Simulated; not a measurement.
# SiH2MeCl (CH5ClSi): a short trajectory

Aim: follow SiH2MeCl (CH5ClSi) for 15 steps with a Nosé-Hoover thermostat (700 K) and see how far bonds stretch and how energy moves between motion and potential.

Method: revPBE/def2-SVP; program: unnamed code, Gaussian basis.

1 further run of the same task is left out (it didn't finish). Runs told in other sessions of the task aren't counted.

## Step 1: The geometry

An earlier r2SCAN-D4 in a triple-zeta def2 set relaxation fixed the geometry.

8 atoms, charge 0, spin multiplicity 1.

Atoms are counted from 1 here; the program's logs count them from 0.

Bond lengths: Si1–H2 1.483 Å, Si1–H3 1.483 Å, Si1–C4 1.857 Å, Si1–Cl8 2.065 Å, C4–H5 1.094 Å, C4–H6 1.092 Å, C4–H7 1.092 Å. Angles: H2–Si1–H3 109.4°, H2–Si1–C4 111.5°, H2–Si1–Cl8 107.3°, H3–Si1–C4 111.5°, H3–Si1–Cl8 107.3°, C4–Si1–Cl8 109.7°, Si1–C4–H5 110.1°, Si1–C4–H6 110.9°, Si1–C4–H7 111.0°, H5–C4–H6 108.2°, H5–C4–H7 108.2°, H6–C4–H7 108.3°.

## Step 2: The run

Contents of in.yaml:

```yaml
crystal:
  periodic: [false, false, false]
  atoms:
    - {symbol: Si, position_ang: [0.451177, -0.646953, 0.326995]}
    - {symbol: H, position_ang: [0.435320, -0.699004, 1.808525]}
    - {symbol: H, position_ang: [1.853003, -0.702536, -0.152226]}
    - {symbol: C, position_ang: [-0.425422, 0.861668, -0.309054]}
    - {symbol: H, position_ang: [0.066826, 1.765743, 0.060378]}
    - {symbol: H, position_ang: [-1.465087, 0.878395, 0.024347]}
    - {symbol: H, position_ang: [-0.414765, 0.888611, -1.400598]}
    - {symbol: Cl, position_ang: [-0.501051, -2.345935, -0.358367]}
basis:
  gaussian: {orbitals: def2-SVP}
hamiltonian: {xc: {name: revPBE}}
md: {timestep: 0.5 fs, n_steps: 15, ensemble: nvt_nose_hoover, temperature: 700, initial_velocities: maxwell_boltzmann, seed: 368}
scf: {omitted_lower_state_checks: [starts]}
```

Run with:

```sh
$ dft run in.yaml --threads 4 --pin off --events-out ev --progress --plain --max-ram 3916MiB
```

Standard output (excerpt; [...] marks lines left out):

```text
Functional definition: revPBE
  name "revPBE"
  cite "Zhang & Yang, Phys. Rev. Lett. 80, 890 (1998) doi:10.1103/PhysRevLett.80.890"
  cite "Perdew, Burke & Ernzerhof, Phys. Rev. Lett. 77, 3865 (1996) doi:10.1103/PhysRevLett.77.3865"
[...]
839 factors; their error is unknown
[...]
mean field -21508.72814943 eV, -790.4311803518 hartree, gradient 1.5e-5 eV, S^2 0.000000; 0 other end points of the search recorded, 0 dependent functions left out
[...]
reference -21508.72818816 eV, -790.4311817751 hartree; 21, 21 occupied and 54, 54 virtual orbitals, 839 factors
md step     0: t =     0.00 fs  T =   700.0 K  F+E_penalty+E_count = -21508.72814943 eV  E_kin = 0.542892 eV  conserved = -21508.18525743 eV  (24 SCF iters)
[...]
md step     4: t =     2.00 fs  T =   514.0 K  F+E_penalty+E_count = -21508.58140138 eV  E_kin = 0.398635 eV  conserved = -21508.18277020 eV  (27 SCF iters)
[...]
md step     8: t =     4.00 fs  T =   291.3 K  F+E_penalty+E_count = -21508.40704716 eV  E_kin = 0.225908 eV  conserved = -21508.18120186 eV  (27 SCF iters)
[...]
md step    12: t =     6.00 fs  T =   457.7 K  F+E_penalty+E_count = -21508.53868645 eV  E_kin = 0.354947 eV  conserved = -21508.18398774 eV  (27 SCF iters)
[...]
md step    14: t =     7.00 fs  T =   474.0 K  F+E_penalty+E_count = -21508.55219412 eV  E_kin = 0.367629 eV  conserved = -21508.18497724 eV  (27 SCF iters)
[...]
md step    15: t =     7.50 fs  T =   425.1 K  F+E_penalty+E_count = -21508.51367135 eV  E_kin = 0.329723 eV  conserved = -21508.18444592 eV  (11 SCF iters)
Total energy: -21508.51370987 eV, -790.4232998435 hartree
Atom 0 at     0.424885    -0.658966     0.306971 Å, force     1.348114     0.523940     0.256719 eV/Å
Atom 1 at     0.393732    -0.772773     1.829550 Å, force     0.148659     0.256345    -0.351047 eV/Å
Atom 2 at     1.835440    -0.841250    -0.285639 Å, force    -0.344661     0.362595     0.468192 eV/Å
Atom 3 at    -0.422574     0.921006    -0.312134 Å, force     1.726904    -0.889413     0.692257 eV/Å
Atom 4 at     0.068169     1.760962     0.184438 Å, force     0.049487     0.521911     0.394605 eV/Å
Atom 5 at    -1.421563     0.783387     0.037919 Å, force    -1.575106     0.348378    -0.046533 eV/Å
Atom 6 at    -0.245856     1.039093    -1.373099 Å, force    -0.431291     0.000294    -0.894091 eV/Å
Atom 7 at    -0.485583    -2.351922    -0.342959 Å, force    -0.922107    -1.124050    -0.520102 eV/Å
Dipole moment:     0.016727     0.380105     0.033514 e Å
Checks for a lower state left out: starts
```

Wall time 8.5 s (4 threads of Arm Neoverse V2, shared host).

## Step 3: The trajectory

Step by step, with energies from the first frame:

```csv
time (fs),T (K),potential (meV),conserved (meV),C4–H6 (Å)
0.0,700,0.0,0.00,1.092
0.5,711,-8.6,0.00,1.117
1.0,676,19.5,0.62,1.141
1.5,604,75.9,1.53,1.163
2.0,514,146.7,2.49,1.181
2.5,424,217.4,3.29,1.195
3.0,350,275.1,3.85,1.204
3.5,304,311.1,4.11,1.207
4.0,291,321.1,4.06,1.204
4.5,310,306.1,3.69,1.195
5.0,354,271.9,3.05,1.181
5.5,408,228.6,2.19,1.163
6.0,458,189.5,1.27,1.141
6.5,484,168.4,0.52,1.116
7.0,474,176.0,0.28,1.091
7.5,425,214.5,0.81,1.067
```

Positions (Å) and forces (eV/Å) at 7.5 fs:

```xyz
8

Si    0.425   -0.659    0.307    1.348    0.524    0.257
H     0.394   -0.773    1.830    0.149    0.256   -0.351
H     1.835   -0.841   -0.286   -0.345    0.363    0.468
C    -0.423    0.921   -0.312    1.727   -0.889    0.692
H     0.068    1.761    0.184    0.049    0.522    0.395
H    -1.422    0.783    0.038   -1.575    0.348   -0.047
H    -0.246    1.039   -1.373   -0.431    0.000   -0.894
Cl   -0.486   -2.352   -0.343   -0.922   -1.124   -0.520
```

## Step 4: What came out

| quantity | value |
| --- | --- |
| length | 15 steps of 0.5 fs |
| temperature, first and last frame | 700, 425 K |
| temperature, second half | mean 401 K, from 291 to 484 K |
| swing of the potential | 330 meV |
| largest change of the conserved energy | 4.11 meV |
| range of C4–H6 | 1.067 to 1.207 Å |

In words: From 700 K at the start the temperature swings between 291 and 711 K: with 8 atoms it has no steady value yet; energy flows between kinetic and potential parts, and any thermostat adds or takes heat. The conserved energy moves by 4.11 meV, 1.2 % of the potential's swing, so the step is short enough for this stretch. C4–H6 swings most, by 0.14 Å; no bond breaks. A run of 8 fs gives no averages.
